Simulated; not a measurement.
# The cluster CaTe₂: single points with varied inputs

How do the results and run time of the cluster CaTe₂ respond when the settings are drawn wide?

Method: the settings change from run to run; program: unnamed code, Gaussian basis.

6 further runs of the same task are left out: 6 set aside as unsound or not needed.

### 1 The relaxed structure

The structure was relaxed beforehand with r2SCAN-D4 in a triple-zeta def2 set. Te takes a core potential in def2 sets; no spin-orbit term is included.

3 atoms, charge 0, spin multiplicity 1.

Atoms are counted from 1 here; the program's logs count them from 0.

Bond lengths: Ca1–Te2 2.817 Å, Ca1–Te3 2.817 Å, Te2–Te3 2.836 Å. Angles: Te2–Ca1–Te3 60.5°, Ca1–Te2–Te3 59.8°, Ca1–Te3–Te2 59.8°.

### 2 RPBE/x2c-TZVPPall

Options: atoms shaken by 0.08 Å, finite nuclei, D3(BJ) dispersion, relativity set to scalar, the search for lower states set to off.

Input file in.yaml:

```yaml
crystal:
  periodic: [false, false, false]
  atoms:
    - {symbol: Ca, position_ang: [1.172681, 0.905101, 0.536834]}
    - {symbol: Te, position_ang: [-0.569889, 0.183741, -1.505499]}
    - {symbol: Te, position_ang: [-0.741753, -0.912167, 0.997419]}
basis:
  gaussian: {orbitals: x2c-TZVPPall, nuclear_model: gaussian}
hamiltonian: {xc: {name: RPBE}, dispersion: d3bj, pseudopotentials: {relativity: scalar}}
scf: {lower_state_search: off}
output: {forces: true}
```

Command:

```
$ dft run in.yaml --threads 4 --pin off --events-out ev --progress --plain --max-ram 3916MiB
```

The program printed:

```text
Functional definition: RPBE
  name "RPBE"
  cite "Hammer, Hansen & Nørskov, Phys. Rev. B 59, 7413 (1999) doi:10.1103/PhysRevB.59.7413"
  cite "Perdew, Burke & Ernzerhof, Phys. Rev. Lett. 77, 3865 (1996) doi:10.1103/PhysRevLett.77.3865"
  parameter kappa = 0.804
  parameter beta = 0.06672455060314922
  exchange = rpbe_x(kappa = kappa, mu = beta*pi^2/3)
  correlation = pbe_c(beta = beta)
these checks for a lower state are left out or cut short: stability, starts, cluster_reference, orbital_swaps, neighbouring_geometries, increment
1372 factors; their error is unknown
mean field evaluation 1: about -388245.5387 eV, gradient 2.5e1 eV
mean field evaluation 2: about -388226.0359 eV, gradient 6.9e1 eV
mean field evaluation 4: about -388247.4763 eV, gradient 6.5e0 eV
mean field evaluation 8: about -388247.5784 eV, gradient 1.2e-1 eV
mean field evaluation 16: about -388247.5248 eV, gradient 1.5e-4 eV
mean field -388247.52481065 eV, -14267.8333731673 hartree, gradient 3.2e-7 eV, S^2 0.000000; 0 other end points of the search recorded, 0 dependent functions left out
the calculation of the forces begins
reference -388247.52485425 eV, -14267.8333747694 hartree; 62, 62 occupied and 94, 94 virtual orbitals, 1372 factors
Total energy: -388249.47622490 eV, -14267.9050863180 hartree
Relativity: scalar
Atom 0 at     1.172681     0.905101     0.536834 Å, force     0.590264     0.577123    -0.186389 eV/Å
Atom 1 at    -0.569889     0.183741    -1.505499 Å, force     0.063476     0.217432    -0.430062 eV/Å
Atom 2 at    -0.741753    -0.912167     0.997419 Å, force    -0.653740    -0.794555     0.616451 eV/Å
Dipole moment:     1.484803     1.028966     0.646855 e Å
Checks for a lower state left out: stability, starts, cluster_reference, orbital_swaps, neighbouring_geometries, increment
```

Run time: 2 s. Hardware: 4 threads of Intel Xeon at 2.70GHz, shared host.

Largest force 1.199 eV/Å, dipole 9.22 D.

### 3 PBE-QIDH/def2-mTZVPP

Set apart from the defaults: charge -1, multiplicity 2, atoms shaken by 0.15 Å, a grid of angular degree 11.

Input file in.yaml:

```yaml
crystal:
  periodic: [false, false, false]
  atoms:
    - {symbol: Ca, position_ang: [1.365659, 0.958007, 0.329694]}
    - {symbol: Te, position_ang: [-0.532387, -0.118127, -1.716428]}
    - {symbol: Te, position_ang: [-0.547321, -0.894941, 1.031119]}
basis:
  gaussian: {orbitals: def2-mTZVPP, final_grid: {core_spheres: 5, valence_spheres: 4, degree: 11}}
total_charge: -1
magnetization: {spin_polarized: true, initial_magnetization: 1}
hamiltonian: {xc: {name: PBE-QIDH}}
scf: {omitted_lower_state_checks: [starts]}
```

The command is unchanged.

The program printed (excerpt; [...] marks lines left out):

```text
Functional definition: PBE-QIDH
  name "PBE-QIDH"
  cite "Brémond, Sancho-García, Pérez-Jiménez & Adamo, J. Chem. Phys. 141, 031101 (2014) doi:10.1063/1.4890314"
  cite "Perdew, Burke & Ernzerhof, Phys. Rev. Lett. 77, 3865 (1996) doi:10.1103/PhysRevLett.77.3865"
[...]
1130 factors; integrals over basis functions are off by at most 1.5e-4 eV
[...]
mean field -33001.50266974 eV, -1212.7828538911 hartree, gradient 7.9e-6 eV, S^2 0.750838; 0 other end points of the search recorded, 0 dependent functions left out
13 core orbitals not correlated: weight in the atoms' cores, before any rotation towards them, 1.000 or more for the frozen orbitals, at most 0.000 for the correlated occupied ones
reference -33001.50267794 eV, -1212.7828541924 hartree; 22, 21 occupied and 65, 66 virtual orbitals, 1130 factors
second order -14.55975930 eV of doubles, -0.00000000 eV of singles
Total energy: -33006.35593104 eV, -1212.9612079542 hartree
Checks for a lower state left out: starts
```

Wall time 3.4 s (4 threads of Intel Xeon at 2.70GHz, shared host).

⟨S²⟩ 0.751.

### 4 rPW86-PBE/def2-SVPD

Options: coordinates scaled by 0.92, finite nuclei.

Input file in.yaml:

```yaml
crystal:
  periodic: [false, false, false]
  atoms:
    - {symbol: Ca, position_ang: [1.132909, 0.867676, 0.437541]}
    - {symbol: Te, position_ang: [-0.457984, 0.035925, -1.431181]}
    - {symbol: Te, position_ang: [-0.674924, -0.903601, 0.993640]}
basis:
  gaussian: {orbitals: def2-SVPD, nuclear_model: gaussian}
hamiltonian: {xc: {name: rPW86-PBE}}
output: {forces: true}
```

Launched as before.

The program printed (excerpt; [...] marks lines left out):

```text
Functional definition: rPW86-PBE
  name "rPW86-PBE"
  cite "Murray, Lee & Langreth, J. Chem. Theory Comput. 5, 2754 (2009) doi:10.1021/ct900365q"
  cite "Perdew, Burke & Ernzerhof, Phys. Rev. Lett. 77, 3865 (1996) doi:10.1103/PhysRevLett.77.3865"
  parent pbe
[...]
1066 factors; their error is unknown
[...]
mean field -33049.35930623 eV, -1214.5415528436 hartree, gradient 3.5e-5 eV, S^2 0.000000; 3 other end points of the search recorded, 0 dependent functions left out
[...]
reference -33049.35942726 eV, -1214.5415572914 hartree; 34, 34 occupied and 63, 63 virtual orbitals, 1066 factors
Total energy: -33049.35942726 eV, -1214.5415572914 hartree
Atom 0 at     1.132909     0.867676     0.437541 Å, force     3.063004     2.345880     1.183042 eV/Å
Atom 1 at    -0.457984     0.035925    -1.431181 Å, force    -1.193529     0.290946    -4.369787 eV/Å
Atom 2 at    -0.674924    -0.903601     0.993640 Å, force    -1.869475    -2.636826     3.186745 eV/Å
Dipole moment:     1.387249     1.062471     0.535769 e Å
```

It took 7 s on 4 threads of Intel Xeon at 2.70GHz, shared host.

Largest force 4.539 eV/Å, dipole 8.78 D.

### 5 The runs in one table

| level | charge | multiplicity | geometry | functions | energy (eV) | time |
| --- | --- | --- | --- | --- | --- | --- |
| RPBE/x2c-TZVPPall | 0 | 1 | shaken | 156 | -388249.476 | 2 s |
| PBE-QIDH/def2-mTZVPP | -1 | 2 | shaken | 100 | -33006.356 | 3.4 s |
| rPW86-PBE/def2-SVPD | 0 | 1 | scaled | 97 | -33049.359 | 7 s |

### 6 Summary of results

```
quantity                     value
    runs                         3
quickest    RPBE/x2c-TZVPPall, 2 s
 slowest  rPW86-PBE/def2-SVPD, 7 s
```

**Reading.** The runs differ in state or geometry as well as level, so their energies can't be set against each other. Run time spans a factor of 4, from RPBE/x2c-TZVPPall to rPW86-PBE/def2-SVPD. The jobs differ in tasks and options as well as level.
